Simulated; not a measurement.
**AlH3 (singlet): SPW92, PBE, r2SCAN over a scan of the distance Al1–H3, aug-cc-pVDZ**

Aim: run AlH3 (singlet) with these functionals over a scan of the distance Al1–H3, and hold them against the top wave-function level at the same points.

The runs use an electronic-structure code, Gaussian basis; aug-cc-pVDZ, all electrons in the functionals.

To be run: SPW92, PBE, r2SCAN, at 1.280 Å; 1.437 Å; 1.586 Å; 1.725 Å; 1.891 Å; 2.185 Å; 2.544 Å; 2.889 Å; 3.548 Å; 4.234 Å; 5.462 Å.

9 further runs of the same task are left out: 9 for a known fault of the program.

## (1) The system

The geometry derives from a PBE0/def2-TZVP stationary point (not a proven minimum). One bond is set to the value named and the two fragments are kept rigid.

4 atoms, charge 0, spin multiplicity 1.

Atoms are counted from 1 here; the program's logs count them from 0.

Bond lengths: Al1–H2 1.586 Å, Al1–H3 1.586 Å, Al1–H4 1.586 Å. Angles: H2–Al1–H3 120.0°, H2–Al1–H4 120.0°, H3–Al1–H4 120.0°.

No dispersion term is added.

The geometry shown and the zero of energy belong to the point 1.586 Å. The yardstick, FCI, and other wave-function levels (R restricted, U unrestricted, valence and pair active spaces) come from earlier runs.

## (2) SPW92, 1.280 Å

in.yaml

```yaml
crystal:
  periodic: [false, false, false]
  atoms:
    - {symbol: Al, position_ang: [-0.005221, 0.008848, -0.000018]}
    - {symbol: H, position_ang: [1.580555, 0.023899, -0.000101]}
    - {symbol: H, position_ang: [-0.655713, 1.111235, -0.002270]}
    - {symbol: H, position_ang: [-0.785074, -1.371997, 0.002855]}
basis:
  gaussian: {orbitals: aug-cc-pVDZ}
hamiltonian: {xc: {name: SPW92}}
```

Command:

```
dft run in.yaml --threads 1 --pin off --events-out ev --progress --plain --max-ram 4096MiB --backend cpu
```

The log of the run:

```text
Functional definition: SPW92
  name "SPW92"
  cite "Dirac, Proc. Camb. Phil. Soc. 26, 376 (1930) doi:10.1017/S0305004100016108"
  cite "Slater, Phys. Rev. 81, 385 (1951) doi:10.1103/PhysRev.81.385"
  cite "Perdew & Wang, Phys. Rev. B 45, 13244 (1992) doi:10.1103/PhysRevB.45.13244"
  exchange = slater_x
  correlation = pw_c
526 factors; their error is unknown
mean field evaluation 1: about -6612.3395 eV, gradient 1.7e1 eV
mean field evaluation 2: about -6613.4058 eV, gradient 7.5e0 eV
mean field evaluation 4: about -6613.6683 eV, gradient 1.3e-1 eV
mean field evaluation 8: about -6613.6491 eV, gradient 4.5e-3 eV
mean field -6613.64908334 eV, -243.0471209202 hartree, gradient 1.1e-5 eV, S^2 0.000000; 0 other end points of the search recorded, 0 dependent functions left out
reference -6613.64912617 eV, -243.0471224943 hartree; 8, 8 occupied and 46, 46 virtual orbitals, 526 factors
Total energy: -6613.64912617 eV, -243.0471224943 hartree
```

Wall time 0.43 s (1 thread of AMD EPYC 7R13, shared host).

## (3) SPW92, 1.437 Å

in.yaml

```yaml
crystal:
  periodic: [false, false, false]
  atoms:
    - {symbol: Al, position_ang: [-0.002541, 0.004306, -0.000009]}
    - {symbol: H, position_ang: [1.583235, 0.019357, -0.000092]}
    - {symbol: H, position_ang: [-0.732820, 1.241907, -0.002537]}
    - {symbol: H, position_ang: [-0.782395, -1.376538, 0.002864]}
basis:
  gaussian: {orbitals: aug-cc-pVDZ}
hamiltonian: {xc: {name: SPW92}}
```

The command is unchanged.

The log of the run, shortened:

```text
Functional definition: SPW92
  name "SPW92"
  cite "Dirac, Proc. Camb. Phil. Soc. 26, 376 (1930) doi:10.1017/S0305004100016108"
  cite "Slater, Phys. Rev. 81, 385 (1951) doi:10.1103/PhysRev.81.385"
  cite "Perdew & Wang, Phys. Rev. B 45, 13244 (1992) doi:10.1103/PhysRevB.45.13244"
[...]
526 factors; their error is unknown
[...]
mean field -6614.44976145 eV, -243.0765452981 hartree, gradient 3.1e-5 eV, S^2 0.000000; 0 other end points of the search recorded, 0 dependent functions left out
reference -6614.44980398 eV, -243.0765468613 hartree; 8, 8 occupied and 46, 46 virtual orbitals, 526 factors
Total energy: -6614.44980398 eV, -243.0765468613 hartree
```

Wall time 0.5 s (1 thread of AMD EPYC 7R13, shared host).

## (4) SPW92, 1.586 Å

in.yaml

```yaml
crystal:
  periodic: [false, false, false]
  atoms:
    - {symbol: Al, position_ang: [0.000000, 0.000000, 0.000000]}
    - {symbol: H, position_ang: [1.585776, 0.015051, -0.000083]}
    - {symbol: H, position_ang: [-0.805923, 1.365794, -0.002790]}
    - {symbol: H, position_ang: [-0.779853, -1.380845, 0.002873]}
basis:
  gaussian: {orbitals: aug-cc-pVDZ}
hamiltonian: {xc: {name: SPW92}}
```

Same command.

The log of the run, shortened:

```text
Functional definition: SPW92
  name "SPW92"
  cite "Dirac, Proc. Camb. Phil. Soc. 26, 376 (1930) doi:10.1017/S0305004100016108"
  cite "Slater, Phys. Rev. 81, 385 (1951) doi:10.1103/PhysRev.81.385"
  cite "Perdew & Wang, Phys. Rev. B 45, 13244 (1992) doi:10.1103/PhysRevB.45.13244"
[...]
526 factors; their error is unknown
[...]
mean field -6614.66443539 eV, -243.0844344201 hartree, gradient 1.5e-5 eV, S^2 0.000000; 0 other end points of the search recorded, 0 dependent functions left out
reference -6614.66447692 eV, -243.0844359461 hartree; 8, 8 occupied and 46, 46 virtual orbitals, 526 factors
Total energy: -6614.66447692 eV, -243.0844359461 hartree
```

Run time: 0.61 s. Hardware: 1 thread of AMD EPYC 7R13, shared host.

## (5) SPW92, 1.725 Å

in.yaml

```yaml
crystal:
  periodic: [false, false, false]
  atoms:
    - {symbol: Al, position_ang: [0.002376, -0.004026, 0.000008]}
    - {symbol: H, position_ang: [1.588151, 0.011026, -0.000075]}
    - {symbol: H, position_ang: [-0.874265, 1.481611, -0.003027]}
    - {symbol: H, position_ang: [-0.777477, -1.384871, 0.002881]}
basis:
  gaussian: {orbitals: aug-cc-pVDZ}
hamiltonian: {xc: {name: SPW92}}
```

Same command.

The log of the run, shortened:

```text
Functional definition: SPW92
  name "SPW92"
  cite "Dirac, Proc. Camb. Phil. Soc. 26, 376 (1930) doi:10.1017/S0305004100016108"
  cite "Slater, Phys. Rev. 81, 385 (1951) doi:10.1103/PhysRev.81.385"
  cite "Perdew & Wang, Phys. Rev. B 45, 13244 (1992) doi:10.1103/PhysRevB.45.13244"
[...]
526 factors; their error is unknown
[...]
mean field -6614.59047740 eV, -243.0817165141 hartree, gradient 4.2e-5 eV, S^2 0.000000; 0 other end points of the search recorded, 0 dependent functions left out
reference -6614.59051993 eV, -243.0817180770 hartree; 8, 8 occupied and 46, 46 virtual orbitals, 526 factors
Total energy: -6614.59051993 eV, -243.0817180770 hartree
```

Wall time 0.4 s (1 thread of AMD EPYC 7R13, shared host).

From 1.586 Å: +1.7 kcal/mol.

## (6) SPW92, 1.891 Å

in.yaml

```yaml
crystal:
  periodic: [false, false, false]
  atoms:
    - {symbol: Al, position_ang: [0.005209, -0.008828, 0.000018]}
    - {symbol: H, position_ang: [1.590985, 0.006223, -0.000065]}
    - {symbol: H, position_ang: [-0.955791, 1.619775, -0.003309]}
    - {symbol: H, position_ang: [-0.774643, -1.389673, 0.002891]}
basis:
  gaussian: {orbitals: aug-cc-pVDZ}
hamiltonian: {xc: {name: SPW92}}
```

Launched as before.

The log of the run, shortened:

```text
Functional definition: SPW92
  name "SPW92"
  cite "Dirac, Proc. Camb. Phil. Soc. 26, 376 (1930) doi:10.1017/S0305004100016108"
  cite "Slater, Phys. Rev. 81, 385 (1951) doi:10.1103/PhysRev.81.385"
  cite "Perdew & Wang, Phys. Rev. B 45, 13244 (1992) doi:10.1103/PhysRevB.45.13244"
[...]
526 factors; their error is unknown
[...]
mean field -6614.31205528 eV, -243.0714846899 hartree, gradient 8.1e-5 eV, S^2 0.000000; 0 other end points of the search recorded, 0 dependent functions left out
reference -6614.31210076 eV, -243.0714863612 hartree; 8, 8 occupied and 46, 46 virtual orbitals, 526 factors
Total energy: -6614.31210076 eV, -243.0714863612 hartree
```

Run time: 0.5 s. Hardware: 1 thread of AMD EPYC 7R13, shared host.

From 1.586 Å: +8.1 kcal/mol.

## (7) SPW92, 2.185 Å

in.yaml

```yaml
crystal:
  periodic: [false, false, false]
  atoms:
    - {symbol: Al, position_ang: [0.010228, -0.017334, 0.000035]}
    - {symbol: H, position_ang: [1.596004, -0.002283, -0.000048]}
    - {symbol: H, position_ang: [-1.100182, 1.864473, -0.003809]}
    - {symbol: H, position_ang: [-0.769625, -1.398179, 0.002908]}
basis:
  gaussian: {orbitals: aug-cc-pVDZ}
hamiltonian: {xc: {name: SPW92}}
```

Launched as before.

The log of the run, shortened:

```text
Functional definition: SPW92
  name "SPW92"
  cite "Dirac, Proc. Camb. Phil. Soc. 26, 376 (1930) doi:10.1017/S0305004100016108"
  cite "Slater, Phys. Rev. 81, 385 (1951) doi:10.1103/PhysRev.81.385"
  cite "Perdew & Wang, Phys. Rev. B 45, 13244 (1992) doi:10.1103/PhysRevB.45.13244"
[...]
526 factors; their error is unknown
[...]
mean field -6613.61197736 eV, -243.0457573009 hartree, gradient 2.2e-5 eV, S^2 0.000000; 0 other end points of the search recorded, 0 dependent functions left out
reference -6613.61202536 eV, -243.0457590647 hartree; 8, 8 occupied and 46, 46 virtual orbitals, 526 factors
Total energy: -6613.61202536 eV, -243.0457590647 hartree
```

It took 0.58 s on 1 thread of AMD EPYC 7R13, shared host.

From 1.586 Å: +24.3 kcal/mol.

## (8) SPW92, 2.544 Å

in.yaml

```yaml
crystal:
  periodic: [false, false, false]
  atoms:
    - {symbol: Al, position_ang: [0.016357, -0.027720, 0.000057]}
    - {symbol: H, position_ang: [1.602133, -0.012669, -0.000026]}
    - {symbol: H, position_ang: [-1.276496, 2.163272, -0.004419]}
    - {symbol: H, position_ang: [-0.763496, -1.408565, 0.002930]}
basis:
  gaussian: {orbitals: aug-cc-pVDZ}
magnetization: {spin_polarized: true, initial_magnetization: 0}
hamiltonian: {xc: {name: SPW92}}
```

Launched as before.

The log of the run, shortened:

```text
Functional definition: SPW92
  name "SPW92"
  cite "Dirac, Proc. Camb. Phil. Soc. 26, 376 (1930) doi:10.1017/S0305004100016108"
  cite "Slater, Phys. Rev. 81, 385 (1951) doi:10.1103/PhysRev.81.385"
  cite "Perdew & Wang, Phys. Rev. B 45, 13244 (1992) doi:10.1103/PhysRevB.45.13244"
[...]
526 factors; their error is unknown
[...]
mean field -6612.72436373 eV, -243.0131381015 hartree, gradient 1.4e-5 eV, S^2 0.000000; 1 other end points of the search recorded, 0 dependent functions left out
reference -6612.72441145 eV, -243.0131398554 hartree; 8, 8 occupied and 46, 46 virtual orbitals, 526 factors
Total energy: -6612.72441145 eV, -243.0131398554 hartree
```

Run time: 1.2 s. Hardware: 1 thread of AMD EPYC 7R13, shared host.

From the report: ⟨S²⟩ of the determinant 0.000 (pure singlet: 0.00).

From 1.586 Å: +44.7 kcal/mol.

## (9) SPW92, 2.889 Å

in.yaml

```yaml
crystal:
  periodic: [false, false, false]
  atoms:
    - {symbol: Al, position_ang: [0.022247, -0.037701, 0.000077]}
    - {symbol: H, position_ang: [1.608023, -0.022650, -0.000006]}
    - {symbol: H, position_ang: [-1.445935, 2.450418, -0.005006]}
    - {symbol: H, position_ang: [-0.757606, -1.418546, 0.002950]}
basis:
  gaussian: {orbitals: aug-cc-pVDZ}
magnetization: {spin_polarized: true, initial_magnetization: 0}
hamiltonian: {xc: {name: SPW92}}
```

Launched as before.

The log of the run, shortened:

```text
Functional definition: SPW92
  name "SPW92"
  cite "Dirac, Proc. Camb. Phil. Soc. 26, 376 (1930) doi:10.1017/S0305004100016108"
  cite "Slater, Phys. Rev. 81, 385 (1951) doi:10.1103/PhysRev.81.385"
  cite "Perdew & Wang, Phys. Rev. B 45, 13244 (1992) doi:10.1103/PhysRevB.45.13244"
[...]
526 factors; their error is unknown
[...]
mean field -6611.98732353 eV, -242.9860523736 hartree, gradient 2.3e-6 eV, S^2 0.000000; 1 other end points of the search recorded, 0 dependent functions left out
reference -6611.98737089 eV, -242.9860541143 hartree; 8, 8 occupied and 46, 46 virtual orbitals, 526 factors
Total energy: -6611.98737089 eV, -242.9860541143 hartree
```

Run time: 0.76 s. Hardware: 1 thread of AMD EPYC 7R13, shared host.

From the report: ⟨S²⟩ of the determinant 0.000 (pure singlet: 0.00).

From 1.586 Å: +61.7 kcal/mol.

## (10) SPW92, 3.548 Å

in.yaml

```yaml
crystal:
  periodic: [false, false, false]
  atoms:
    - {symbol: Al, position_ang: [0.033497, -0.056767, 0.000116]}
    - {symbol: H, position_ang: [1.619273, -0.041715, 0.000033]}
    - {symbol: H, position_ang: [-1.769586, 2.998910, -0.006126]}
    - {symbol: H, position_ang: [-0.746356, -1.437612, 0.002989]}
basis:
  gaussian: {orbitals: aug-cc-pVDZ}
magnetization: {spin_polarized: true, initial_magnetization: 0}
hamiltonian: {xc: {name: SPW92}}
```

Same command.

The log of the run, shortened:

```text
Functional definition: SPW92
  name "SPW92"
  cite "Dirac, Proc. Camb. Phil. Soc. 26, 376 (1930) doi:10.1017/S0305004100016108"
  cite "Slater, Phys. Rev. 81, 385 (1951) doi:10.1103/PhysRev.81.385"
  cite "Perdew & Wang, Phys. Rev. B 45, 13244 (1992) doi:10.1103/PhysRevB.45.13244"
[...]
526 factors; their error is unknown
[...]
mean field -6611.14565214 eV, -242.9551215206 hartree, gradient 7.4e-5 eV, S^2 0.613623; 5 other end points of the search recorded, 0 dependent functions left out
reference -6611.14570704 eV, -242.9551235382 hartree; 8, 8 occupied and 46, 46 virtual orbitals, 526 factors
Total energy: -6611.14570704 eV, -242.9551235382 hartree
```

Wall time 1.4 s (1 thread of AMD EPYC 7R13, shared host).

From the report: ⟨S²⟩ of the determinant 0.614 (pure singlet: 0.00). The determinant is far from a pure spin state, so its energy mixes those of several spin states (harmless only where they are near-degenerate, as at dissociation).

From 1.586 Å: +81.1 kcal/mol.

## (11) SPW92, 4.234 Å

in.yaml

```yaml
crystal:
  periodic: [false, false, false]
  atoms:
    - {symbol: Al, position_ang: [0.045208, -0.076613, 0.000157]}
    - {symbol: H, position_ang: [1.630984, -0.061562, 0.000074]}
    - {symbol: H, position_ang: [-2.106498, 3.569873, -0.007292]}
    - {symbol: H, position_ang: [-0.734645, -1.457458, 0.003030]}
basis:
  gaussian: {orbitals: aug-cc-pVDZ}
magnetization: {spin_polarized: true, initial_magnetization: 0}
hamiltonian: {xc: {name: SPW92}}
```

Same command.

The log of the run, shortened:

```text
Functional definition: SPW92
  name "SPW92"
  cite "Dirac, Proc. Camb. Phil. Soc. 26, 376 (1930) doi:10.1017/S0305004100016108"
  cite "Slater, Phys. Rev. 81, 385 (1951) doi:10.1103/PhysRev.81.385"
  cite "Perdew & Wang, Phys. Rev. B 45, 13244 (1992) doi:10.1103/PhysRevB.45.13244"
[...]
526 factors; their error is unknown
[...]
mean field -6610.88809472 eV, -242.9456564599 hartree, gradient 2.6e-5 eV, S^2 0.889008; 4 other end points of the search recorded, 0 dependent functions left out
reference -6610.88815839 eV, -242.9456587999 hartree; 8, 8 occupied and 46, 46 virtual orbitals, 526 factors
Total energy: -6610.88815839 eV, -242.9456587999 hartree
```

Wall time 1.4 s (1 thread of AMD EPYC 7R13, shared host).

From the report: ⟨S²⟩ of the determinant 0.889 (pure singlet: 0.00). The determinant is far from a pure spin state, so its energy mixes those of several spin states (harmless only where they are near-degenerate, as at dissociation).

From 1.586 Å: +87.1 kcal/mol.

## (12) SPW92, 5.462 Å

in.yaml

```yaml
crystal:
  periodic: [false, false, false]
  atoms:
    - {symbol: Al, position_ang: [0.066171, -0.112140, 0.000229]}
    - {symbol: H, position_ang: [1.651947, -0.097089, 0.000146]}
    - {symbol: H, position_ang: [-2.709601, 4.591948, -0.009380]}
    - {symbol: H, position_ang: [-0.713682, -1.492985, 0.003102]}
basis:
  gaussian: {orbitals: aug-cc-pVDZ}
magnetization: {spin_polarized: true, initial_magnetization: 0}
hamiltonian: {xc: {name: SPW92}}
```

Launched as before.

The log of the run, shortened:

```text
Functional definition: SPW92
  name "SPW92"
  cite "Dirac, Proc. Camb. Phil. Soc. 26, 376 (1930) doi:10.1017/S0305004100016108"
  cite "Slater, Phys. Rev. 81, 385 (1951) doi:10.1103/PhysRev.81.385"
  cite "Perdew & Wang, Phys. Rev. B 45, 13244 (1992) doi:10.1103/PhysRevB.45.13244"
[...]
526 factors; their error is unknown
[...]
mean field -6610.79730134 eV, -242.9423198648 hartree, gradient 1.9e-5 eV, S^2 0.994559; 3 other end points of the search recorded, 0 dependent functions left out
reference -6610.79737583 eV, -242.9423226022 hartree; 8, 8 occupied and 46, 46 virtual orbitals, 526 factors
Total energy: -6610.79737583 eV, -242.9423226022 hartree
```

Wall time 1 s (1 thread of AMD EPYC 7R13, shared host).

From the report: ⟨S²⟩ of the determinant 0.995 (pure singlet: 0.00). The determinant is far from a pure spin state, so its energy mixes those of several spin states (harmless only where they are near-degenerate, as at dissociation).

From 1.586 Å: +89.2 kcal/mol.

[end of part 1 of 3]
